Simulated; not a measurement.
CsSnI3 (cubic perovskite): measured values beside static-lattice DFT from the program (plane waves, PAW), each functional on its own relaxed cell.

Basis and source of the measured values:
- a, V: high temperature; as given in Roberto L. Moreira, Anderson Dias, Journal of Physics and Chemistry of Solids (2007), arXiv:cond-mat/0703451

```csv
quantity,measured,HSE06,PBE
a (Å),6.219,6.261,?
V (Å³/atom),48.10,49.08,?
```

Complete the blanks.


- a (Å), PBE: 6.271
- V (Å³/atom), PBE: 49.33

Where the basis is not the static lattice, differences also hold thermal and zero-point effects, which the calculations leave out.

Not the usual ambient phase: CsSnI3, cubic perovskite. All cells were relaxed under the symmetry of their starts (and spin orders); stability against distortions was not tested throughout. Scalar-relativistic: spin–orbit coupling is off unless named, which matters more the heavier the elements.

Potentials: the later of the program's two PAW sets.

The program is a plane-wave DFT code.
